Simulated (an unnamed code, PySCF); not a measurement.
**Zinc-blende AlAs: properties by level of theory**

Reference values: lattice constant a 5.649 Å (measured, static lattice: zero-point anharmonic expansion removed; as tabulated in Mejia-Rodriguez and Trickey (2018), arXiv:1807.09216); bulk modulus 75 GPa (measured, 0 K value with the zero-point phonon effect removed; as tabulated in Mejia-Rodriguez and Trickey (2018), arXiv:1807.09216); cohesive energy 3.82 eV/atom (measured, static lattice: zero-point vibration energy added, our sources range from 3.82 to 4.00; as tabulated in Mejia-Rodriguez and Trickey (2018), arXiv:1807.09216).

```json
[
 {"level (code)": "LDA (unnamed code)", "lattice parameter a (Å)": "5.629", "bulk modulus (GPa)": "…", "cohesive energy (eV/atom)": "…"},
 {"level (code)": "PBE-D4 (unnamed code)", "lattice parameter a (Å)": "…", "bulk modulus (GPa)": "…", "cohesive energy (eV/atom)": "…"},
 {"level (code)": "CCSD (PySCF)", "lattice parameter a (Å)": "5.636", "bulk modulus (GPa)": "78.6", "cohesive energy (eV/atom)": "…"}
]
```

**Question.** Complete the blanks.

**Answer.** 
- LDA (unnamed code), bulk modulus (GPa): 75.5
- LDA (unnamed code), cohesive energy (eV/atom): 4.47
- PBE-D4 (unnamed code), lattice parameter a (Å): 5.664
- PBE-D4 (unnamed code), bulk modulus (GPa): 73.5
- PBE-D4 (unnamed code), cohesive energy (eV/atom): 4.02
- CCSD (PySCF), cohesive energy (eV/atom): 3.80

Differences from the reference values (errors of the level alone only where the reference is corrected to a static lattice):

```tsv
level	lattice constant a (%)	bulk modulus (%)
LDA	-0.35	+0.7
PBE-D4	+0.27	-2.0
CCSD	-0.23	+4.8
```

Nearest: lattice constant a, CCSD or PBE-D4; bulk modulus, not ranked (one source).

The unnamed code's density-functional and Hartree–Fock values are scalar-relativistic unless marked +SOC, with PAW data made under PBE.

Differences are worked out from the printed values.

Free atoms are spin-polarised, in the lowest state found; at levels without +SOC their spin–orbit coupling is left out.

Static lattice: no zero-point or thermal effects.
